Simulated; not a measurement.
# CH₅Al (triplet): one geometry, many settings at distance Al1–H4 along a hydrogen transfer = 1.475 Å

Aim: run CH₅Al (triplet) at one geometry under a spread of methods and options, and see what each costs and gives.

Computed with an electronic-structure code, Gaussian basis. Level: the settings change from run to run.

10 further runs of the same task are left out: 1 for a mislabelled method, 7 that didn't finish, 2 set aside as unsound or not needed.

**1. What is computed**

The geometry derives from fragments relaxed apart (PBE0/def2-TZVP) and kept rigid, so it is no stationary point. A hydrogen atom is moved between rigid fragments.

7 atoms, charge 0, spin multiplicity 3.

Atoms are counted from 1 here; the program's logs count them from 0.

Bond lengths: Al1–H2 1.586 Å, Al1–H3 1.586 Å, Al1–H4 1.475 Å, C5–H6 1.079 Å, C5–H7 1.079 Å. Angles: H2–Al1–H3 120.0°, H2–Al1–H4 120.0°, H3–Al1–H4 120.0°, H6–C5–H7 134.8°.

**2. MP2 on UHF/cc-pVDZ**

in.yaml

```yaml
crystal:
  periodic: [false, false, false]
  atoms:
    - {symbol: Al, position_ang: [-1.114496, 0.000000, 0.000000]}
    - {symbol: H, position_ang: [-1.907420, 1.373384, 0.000000]}
    - {symbol: H, position_ang: [-1.907419, -1.373384, 0.000000]}
    - {symbol: H, position_ang: [0.360504, 0.000000, 0.000000]}
    - {symbol: C, position_ang: [2.332504, 0.000000, 0.000000]}
    - {symbol: H, position_ang: [2.746972, 0.000000, 0.996161]}
    - {symbol: H, position_ang: [2.746972, 0.000000, -0.996161]}
basis:
  gaussian: {orbitals: cc-pVDZ}
magnetization: {spin_polarized: true, initial_magnetization: 2}
correlation: {method: mp2, electrons: outside_noble_gas}
output: {forces: true}
```

Launch:

```console
$ dft run in.yaml --threads 1 --pin off --events-out ev --progress --plain --max-ram 2393MiB
```

The log of the run:

```text
Functional definition: HF
  name "HF"
  cite "Fock, Z. Phys. 61, 126 (1930) doi:10.1007/BF01340294"
  parent pbe
  exchange = exact_x
  correlation = 0
527 factors; integrals over basis functions are off by at most 2.1e-3 eV
mean field evaluation 1: about -7686.4872 eV, gradient 1.2e1 eV
mean field evaluation 2: about -7686.4880 eV, gradient 1.2e1 eV
mean field evaluation 4: about -7688.2137 eV, gradient 1.8e0 eV
mean field evaluation 8: about -7688.2732 eV, gradient 9.8e-4 eV
mean field -7688.27317007 eV, -282.5388277013 hartree, gradient 1.2e-6 eV, S^2 2.019137; 0 other end points of the search recorded, 0 dependent functions left out
6 core orbitals not correlated: weight in the atoms' cores, before any rotation towards them, 1.000 or more for the frozen orbitals, at most 0.000 for the correlated occupied ones
reference -7688.27317007 eV, -282.5388277013 hartree; 7, 5 occupied and 44, 46 virtual orbitals, 527 factors
second order -4.76570968 eV of doubles, -0.00000000 eV of singles
the calculation of the forces begins
Total energy: -7693.03887975 eV, -282.7139643017 hartree
Atom 0 at    -1.114496     0.000000     0.000000 Å, force    -2.101457    -0.000000     0.000000 eV/Å
Atom 1 at    -1.907420     1.373384     0.000000 Å, force    -0.067227     0.018990     0.000000 eV/Å
Atom 2 at    -1.907419    -1.373384     0.000000 Å, force    -0.067227    -0.018990     0.000000 eV/Å
Atom 3 at     0.360504     0.000000     0.000000 Å, force     1.598367     0.000000    -0.000000 eV/Å
Atom 4 at     2.332504     0.000000     0.000000 Å, force    -0.198170    -0.000000    -0.000000 eV/Å
Atom 5 at     2.746972     0.000000     0.996161 Å, force     0.417857     0.000000     0.314596 eV/Å
Atom 6 at     2.746972     0.000000    -0.996161 Å, force     0.417857     0.000000    -0.314596 eV/Å
Dipole moment:     0.133700     0.000000    -0.000000 e Å
```

Wall time 0.93 s (1 thread of Arm Neoverse V1, shared host).

From the report: ⟨S²⟩ of the determinant 2.019 (pure triplet: 2.00).

**3. MP2 on ROHF/6-31G**

Edit in.yaml of step 2 so:

```diff
@@ -11,5 +11,5 @@
 basis:
-  gaussian: {orbitals: cc-pVDZ}
-magnetization: {spin_polarized: true, initial_magnetization: 2}
-correlation: {method: mp2, electrons: outside_noble_gas}
-output: {forces: true}
+  gaussian: {orbitals: 6-31G, point_charges: [{charge: 1.00, position_ang: [6.975, 0.933, 0.904]}]}
+magnetization: {spin_polarized: false, initial_magnetization: 2}
+correlation: {method: mp2, electrons: valence}
+accuracy: high
```

The command is unchanged.

The log of the run:

```text
Functional definition: HF
  name "HF"
  cite "Fock, Z. Phys. 61, 126 (1930) doi:10.1007/BF01340294"
  parent pbe
  exchange = exact_x
  correlation = 0
763 factors; integrals over basis functions are off by at most 3.4e-9 eV
mean field evaluation 1: about -7684.8091 eV, gradient 1.3e1 eV
mean field evaluation 2: about -7684.8116 eV, gradient 1.3e1 eV
mean field evaluation 4: about -7686.4793 eV, gradient 1.9e0 eV
mean field evaluation 8: about -7686.5164 eV, gradient 6.7e-4 eV
mean field -7686.51643544 eV, -282.4742688945 hartree, gradient 1.3e-8 eV, S^2 2.000000; 0 other end points of the search recorded, 0 dependent functions left out
mean field evaluation 16: about -7686.3395 eV, gradient 4.3e0 eV
6 core orbitals not correlated: weight in the atoms' cores, before any rotation towards them, 1.000 or more for the frozen orbitals, at most 0.000 for the correlated occupied ones
reference -7686.51643544 eV, -282.4742688945 hartree; 7, 5 occupied and 19, 21 virtual orbitals, 763 factors
second order -2.68102733 eV of doubles, -0.07131992 eV of singles
Total energy: -7689.26878269 eV, -282.5754157903 hartree
```

Wall time 0.48 s (1 thread of Arm Neoverse V1, shared host).

**4. MP2 on ROHF/cc-pVDZ**

Edit in.yaml of step 3 so:

```diff
@@ -11,5 +11,4 @@
 basis:
-  gaussian: {orbitals: 6-31G, point_charges: [{charge: 1.00, position_ang: [6.975, 0.933, 0.904]}]}
+  gaussian: {orbitals: cc-pVDZ}
 magnetization: {spin_polarized: false, initial_magnetization: 2}
 correlation: {method: mp2, electrons: valence}
-accuracy: high
```

Launched as before.

The log of the run:

```text
Functional definition: HF
  name "HF"
  cite "Fock, Z. Phys. 61, 126 (1930) doi:10.1007/BF01340294"
  parent pbe
  exchange = exact_x
  correlation = 0
527 factors; integrals over basis functions are off by at most 2.1e-3 eV
mean field evaluation 1: about -7686.3322 eV, gradient 1.4e1 eV
mean field evaluation 2: about -7686.3330 eV, gradient 1.4e1 eV
mean field evaluation 4: about -7688.0699 eV, gradient 2.1e0 eV
mean field evaluation 8: about -7688.1065 eV, gradient 4.3e-4 eV
mean field -7688.10651603 eV, -282.5327032784 hartree, gradient 2.2e-6 eV, S^2 2.000000; 0 other end points of the search recorded, 0 dependent functions left out
mean field evaluation 16: about -7688.2137 eV, gradient 1.8e0 eV
6 core orbitals not correlated: weight in the atoms' cores, before any rotation towards them, 1.000 or more for the frozen orbitals, at most 0.000 for the correlated occupied ones
reference -7688.10651603 eV, -282.5327032784 hartree; 7, 5 occupied and 44, 46 virtual orbitals, 527 factors
second order -4.82902085 eV of doubles, -0.08930785 eV of singles
Total energy: -7693.02484473 eV, -282.7134485243 hartree
```

Wall time 0.54 s (1 thread of Arm Neoverse V1, shared host).

**5. MP2 on ROHF/cc-pVDZ**

Edit in.yaml of step 4 so:

```diff
@@ -13,2 +13,2 @@
 magnetization: {spin_polarized: false, initial_magnetization: 2}
-correlation: {method: mp2, electrons: valence}
+correlation: {method: mp2, electrons: outside_noble_gas}
```

The command is unchanged.

The log of the run:

```text
Functional definition: HF
  name "HF"
  cite "Fock, Z. Phys. 61, 126 (1930) doi:10.1007/BF01340294"
  parent pbe
  exchange = exact_x
  correlation = 0
527 factors; integrals over basis functions are off by at most 2.1e-3 eV
mean field evaluation 1: about -7686.3322 eV, gradient 1.4e1 eV
mean field evaluation 2: about -7686.3330 eV, gradient 1.4e1 eV
mean field evaluation 4: about -7688.0699 eV, gradient 2.1e0 eV
mean field evaluation 8: about -7688.1065 eV, gradient 4.3e-4 eV
mean field -7688.10651603 eV, -282.5327032784 hartree, gradient 2.2e-6 eV, S^2 2.000000; 0 other end points of the search recorded, 0 dependent functions left out
mean field evaluation 16: about -7688.2137 eV, gradient 1.8e0 eV
6 core orbitals not correlated: weight in the atoms' cores, before any rotation towards them, 1.000 or more for the frozen orbitals, at most 0.000 for the correlated occupied ones
reference -7688.10651603 eV, -282.5327032784 hartree; 7, 5 occupied and 44, 46 virtual orbitals, 527 factors
second order -4.82902085 eV of doubles, -0.08930785 eV of singles
Total energy: -7693.02484473 eV, -282.7134485243 hartree
```

Run time: 0.54 s. Hardware: 1 thread of Arm Neoverse V1, shared host.

**6. BCCD on ROHF/6-31G**

Edit in.yaml of step 5 so:

```diff
@@ -11,4 +11,6 @@
 basis:
-  gaussian: {orbitals: cc-pVDZ}
+  gaussian: {orbitals: 6-31G}
 magnetization: {spin_polarized: false, initial_magnetization: 2}
-correlation: {method: mp2, electrons: outside_noble_gas}
+hamiltonian: {pseudopotentials: {relativity: none}}
+correlation: {method: bccd, electrons: valence}
+scf: {lower_state_search: full}
```

Launched as before.

The log of the run:

```text
Functional definition: HF
  name "HF"
  cite "Fock, Z. Phys. 61, 126 (1930) doi:10.1007/BF01340294"
  parent pbe
  exchange = exact_x
  correlation = 0
425 factors; integrals over basis functions are off by at most 2.8e-4 eV
mean field evaluation 1: about -7684.9810 eV, gradient 1.2e1 eV
mean field evaluation 2: about -7684.9832 eV, gradient 1.2e1 eV
mean field evaluation 4: about -7686.5062 eV, gradient 1.7e0 eV
mean field evaluation 8: about -7686.5284 eV, gradient 3.2e-4 eV
mean field evaluation 16: about -7686.5248 eV, gradient 1.4e-1 eV
mean field evaluation 32: about -7669.9562 eV, gradient 4.4e1 eV
mean field evaluation 64: about -7686.4127 eV, gradient 2.9e0 eV
mean field evaluation 96: about -7686.5284 eV, gradient 3.3e-4 eV
mean field -7686.52836129 eV, -282.4747071612 hartree, gradient 1.5e-6 eV, S^2 2.000000; 6 other end points of the search recorded, 0 dependent functions left out
6 core orbitals not correlated: weight in the atoms' cores, before any rotation towards them, 1.000 or more for the frozen orbitals, at most 0.000 for the correlated occupied ones
reference -7686.52836129 eV, -282.4747071612 hartree; 7, 5 occupied and 19, 21 virtual orbitals, 425 factors
second order -2.67349425 eV of doubles, -0.06970801 eV of singles
cycle   1  -3.37949144 eV  change   -6.3e-1 eV  update   6.3e-2
cycle   2  -3.65272473 eV  change   -2.7e-1 eV  update   2.7e-2
cycle   3  -3.65869365 eV  change   -6.0e-3 eV  update   7.5e-3
cycle   4  -3.65862636 eV  change    6.7e-5 eV  update   2.9e-3
cycle   5  -3.65936440 eV  change   -7.4e-4 eV  update   1.3e-3
cycle   6  -3.65946215 eV  change   -9.8e-5 eV  update   3.7e-4
cycle   7  -3.65968387 eV  change   -2.2e-4 eV  update   1.4e-4
cycle   8  -3.65973772 eV  change   -5.4e-5 eV  update   6.6e-5
cycle   9  -3.65970545 eV  change    3.2e-5 eV  update   2.8e-5
cycle  10  -3.65970233 eV  change    3.1e-6 eV  update   1.0e-5
Total energy: -7690.18806362 eV, -282.6091987412 hartree
```

Wall time 0.93 s (1 thread of Arm Neoverse V1, shared host).

From the report: correlation -3.6597 eV; largest double amplitude 0.04.

**7. CCSD on ROHF/def2-SVP**

Edit in.yaml of step 6 so:

```diff
@@ -11,6 +11,5 @@
 basis:
-  gaussian: {orbitals: 6-31G}
+  gaussian: {orbitals: def2-SVP, fitting: {mean_field: def2-universal-jkfit}}
 magnetization: {spin_polarized: false, initial_magnetization: 2}
-hamiltonian: {pseudopotentials: {relativity: none}}
-correlation: {method: bccd, electrons: valence}
-scf: {lower_state_search: full}
+correlation: {method: ccsd, electrons: outside_noble_gas}
+scf: {omitted_lower_state_checks: [cluster_reference]}
```

Launched as before.

The log of the run:

```text
Functional definition: HF
  name "HF"
  cite "Fock, Z. Phys. 61, 126 (1930) doi:10.1007/BF01340294"
  parent pbe
  exchange = exact_x
  correlation = 0
these checks for a lower state are left out or cut short: cluster_reference
293 factors; integrals over basis functions are off by at most 4.1e-1 eV
mean field evaluation 1: about -7683.3664 eV, gradient 1.4e1 eV
mean field evaluation 2: about -7684.9160 eV, gradient 5.5e0 eV
mean field evaluation 4: about -7685.1717 eV, gradient 4.7e-1 eV
mean field evaluation 8: about -7685.1740 eV, gradient 2.3e-6 eV
mean field -7685.17396675 eV, -282.4249340800 hartree, gradient 2.3e-6 eV, S^2 2.000000; 0 other end points of the search recorded, 0 dependent functions left out
6 core orbitals not correlated: weight in the atoms' cores, before any rotation towards them, 1.000 or more for the frozen orbitals, at most 0.000 for the correlated occupied ones
reference -7685.17396675 eV, -282.4249340800 hartree; 7, 5 occupied and 44, 46 virtual orbitals, 293 factors
second order -4.77320319 eV of doubles, -0.09041714 eV of singles
cycle   1  -5.72133460 eV  change   -8.6e-1 eV  update   6.3e-2
cycle   2  -6.01878002 eV  change   -3.0e-1 eV  update   2.3e-2
cycle   3  -6.03289737 eV  change   -1.4e-2 eV  update   7.4e-3
cycle   4  -6.03227594 eV  change    6.2e-4 eV  update   3.0e-3
cycle   5  -6.03269915 eV  change   -4.2e-4 eV  update   1.3e-3
cycle   6  -6.03275856 eV  change   -5.9e-5 eV  update   4.2e-4
cycle   7  -6.03285584 eV  change   -9.7e-5 eV  update   1.4e-4
cycle   8  -6.03290158 eV  change   -4.6e-5 eV  update   5.4e-5
cycle   9  -6.03288544 eV  change    1.6e-5 eV  update   2.2e-5
cycle  10  -6.03288366 eV  change    1.8e-6 eV  update   9.9e-6
Total energy: -7691.20685041 eV, -282.6466384652 hartree
Checks for a lower state left out: cluster_reference
```

It took 0.87 s on 1 thread of Arm Neoverse V1, shared host.

From the report: correlation -6.0329 eV; T1 0.019; largest double amplitude 0.04.

**8. CCSDT on UHF/6-31G***

Edit in.yaml of step 7 so:

```diff
@@ -11,5 +11,5 @@
 basis:
-  gaussian: {orbitals: def2-SVP, fitting: {mean_field: def2-universal-jkfit}}
-magnetization: {spin_polarized: false, initial_magnetization: 2}
-correlation: {method: ccsd, electrons: outside_noble_gas}
-scf: {omitted_lower_state_checks: [cluster_reference]}
+  gaussian: {orbitals: "6-31G*"}
+magnetization: {spin_polarized: true, initial_magnetization: 2}
+correlation: {method: ccsdt, electrons: valence}
+scf: {lower_state_search: off}
```

The command is unchanged.

The log of the run:

```text
Functional definition: HF
  name "HF"
  cite "Fock, Z. Phys. 61, 126 (1930) doi:10.1007/BF01340294"
  parent pbe
  exchange = exact_x
  correlation = 0
these checks for a lower state are left out or cut short: stability, starts, cluster_reference, orbital_swaps, neighbouring_geometries, increment
822 factors; integrals over basis functions are off by at most 2.5e-7 eV
mean field evaluation 1: about -7686.0434 eV, gradient 1.2e1 eV
mean field evaluation 2: about -7686.0674 eV, gradient 1.2e1 eV
mean field evaluation 4: about -7687.6656 eV, gradient 1.7e0 eV
mean field evaluation 8: about -7687.7153 eV, gradient 1.1e-3 eV
mean field -7687.71529887 eV, -282.5183263128 hartree, gradient 2.7e-6 eV, S^2 2.019406; 0 other end points of the search recorded, 0 dependent functions left out
6 core orbitals not correlated: weight in the atoms' cores, before any rotation towards them, 1.000 or more for the frozen orbitals, at most 0.000 for the correlated occupied ones
reference -7687.71529887 eV, -282.5183263128 hartree; 7, 5 occupied and 31, 33 virtual orbitals, 822 factors
second order -3.79094878 eV of doubles, -0.00000000 eV of singles
cycle   1  -4.48591757 eV  change   -6.9e-1 eV  update   6.6e-2
cycle   2  -4.84741457 eV  change   -3.6e-1 eV  update   2.9e-2
cycle   3  -4.88428825 eV  change   -3.7e-2 eV  update   1.0e-2
cycle   4  -4.88801705 eV  change   -3.7e-3 eV  update   4.6e-3
cycle   5  -4.88890092 eV  change   -8.8e-4 eV  update   1.9e-3
cycle   6  -4.88918798 eV  change   -2.9e-4 eV  update   9.3e-4
cycle   7  -4.88960142 eV  change   -4.1e-4 eV  update   3.9e-4
cycle   8  -4.88980456 eV  change   -2.0e-4 eV  update   1.8e-4
cycle   9  -4.88975446 eV  change    5.0e-5 eV  update   9.0e-5
cycle  10  -4.88968516 eV  change    6.9e-5 eV  update   4.8e-5
cycle  11  -4.88969898 eV  change   -1.4e-5 eV  update   2.1e-5
cycle  12  -4.88970316 eV  change   -4.2e-6 eV  update   1.0e-5
cycle  13  -4.88971066 eV  change   -7.5e-6 eV  update   5.2e-6
cycle  14  -4.88971217 eV  change   -1.5e-6 eV  update   2.3e-6
cycle  15  -4.88971115 eV  change    1.0e-6 eV  update   1.1e-6
Total energy: -7692.60501002 eV, -282.6980198833 hartree
Checks for a lower state left out: stability, starts, cluster_reference, orbital_swaps, neighbouring_geometries, increment
```

Wall time 11 s (1 thread of Arm Neoverse V1, shared host).

From the report: ⟨S²⟩ of the determinant 2.019 (pure triplet: 2.00); correlation -4.8897 eV; T1 0.014; largest double amplitude 0.03.

**9. CISD/cc-pVDZ**

Edit in.yaml of step 8 so:

```diff
@@ -11,5 +11,6 @@
 basis:
-  gaussian: {orbitals: "6-31G*"}
-magnetization: {spin_polarized: true, initial_magnetization: 2}
-correlation: {method: ccsdt, electrons: valence}
-scf: {lower_state_search: off}
+  gaussian: {orbitals: cc-pVDZ}
+magnetization: {spin_polarized: false, initial_magnetization: 2}
+correlation: {active_space: {ras: {orbitals: [5, 2, 44], electrons: 12, max_holes: 2, max_particles: 2}, fixed_orbitals: true}}
+accuracy: high
+output: {forces: true}
```

Launched as before.

The log of the run:

```text
Functional definition: HF
  name "HF"
  cite "Fock, Z. Phys. 61, 126 (1930) doi:10.1007/BF01340294"
  parent pbe
  exchange = exact_x
  correlation = 0
1247 factors; integrals over basis functions are off by at most 4.1e-9 eV
mean field evaluation 1: about -7686.3296 eV, gradient 1.4e1 eV
mean field evaluation 2: about -7686.3324 eV, gradient 1.4e1 eV
mean field evaluation 4: about -7688.0699 eV, gradient 2.1e0 eV
mean field evaluation 8: about -7688.1066 eV, gradient 4.3e-4 eV
mean field -7688.10658525 eV, -282.5327058221 hartree, gradient 2.0e-8 eV, S^2 2.000000; 0 other end points of the search recorded, 0 dependent functions left out
reference -7688.10658525 eV, -282.5327058221 hartree; 13, 11 occupied and 44, 46 virtual orbitals, 1247 factors
state -7693.78408004 eV, -282.7413499074 hartree
the calculation of the forces begins
mean field evaluation 16: about -7688.1066 eV, gradient 2.0e-8 eV
Total energy: -7693.78408004 eV, -282.7413499074 hartree
Atom 0 at    -1.114496     0.000000     0.000000 Å, force    -2.069034    -0.000000    -0.000000 eV/Å
Atom 1 at    -1.907420     1.373384     0.000000 Å, force    -0.062351     0.008811    -0.000000 eV/Å
Atom 2 at    -1.907419    -1.373384     0.000000 Å, force    -0.062351    -0.008811    -0.000000 eV/Å
Atom 3 at     0.360504     0.000000     0.000000 Å, force     1.499985     0.000000     0.000000 eV/Å
Atom 4 at     2.332504     0.000000     0.000000 Å, force    -0.178124    -0.000000     0.000000 eV/Å
Atom 5 at     2.746972     0.000000     0.996161 Å, force     0.435937     0.000000     0.340121 eV/Å
Atom 6 at     2.746972     0.000000    -0.996161 Å, force     0.435937     0.000000    -0.340121 eV/Å
Dipole moment:     0.136628     0.000000    -0.000000 e Å
```

It took 25 s on 1 thread of Arm Neoverse V1, shared host; peak memory 0.28 GiB.

From the report: 110,292 determinants.

**10. The runs in one table**

Where basis and cores are those of an earlier UCCSDT(Q)/cc-pVDZ run (-7694.3657 eV), and the state is the same kind, the miss against it is given.

| level | correlated | functions | energy (eV) | from UCCSDT(Q) (meV) | time |
| --- | --- | --- | --- | --- | --- |
| MP2 on UHF/cc-pVDZ | outside noble gas | 57 | -7693.0389 | 1326.8 | 0.93 s |
| MP2 on ROHF/6-31G (beside a point charge) | valence | 32 | -7689.2688 |  | 0.48 s |
| MP2 on ROHF/cc-pVDZ | valence | 57 | -7693.0248 | 1340.9 | 0.54 s |
| MP2 on ROHF/cc-pVDZ | outside noble gas | 57 | -7693.0248 | 1340.9 | 0.54 s |
| BCCD on ROHF/6-31G | valence | 32 | -7690.1881 |  | 0.93 s |
| CCSD on ROHF/def2-SVP | outside noble gas | 57 | -7691.2069 |  | 0.87 s |
| CCSDT on UHF/6-31G* | valence | 44 | -7692.6050 |  | 11 s |
| CISD/cc-pVDZ | outside noble gas | 57 | -7693.7841 | 581.6 | 25 s |

**11. Outcome**

| quantity | value |
| --- | --- |
| runs | 8 |
| quickest | MP2 on ROHF/6-31G (beside a point charge), 0.48 s |
| slowest | CISD/cc-pVDZ, 25 s |

**Reading.** Total energies in different bases, with other cores or another treatment of relativity can't be set against each other. CISD/cc-pVDZ took 52 times as long as MP2 on ROHF/6-31G (beside a point charge); the jobs differ in more than the method. Among the correlated runs with a miss given, it spans +582 to +1341 meV.
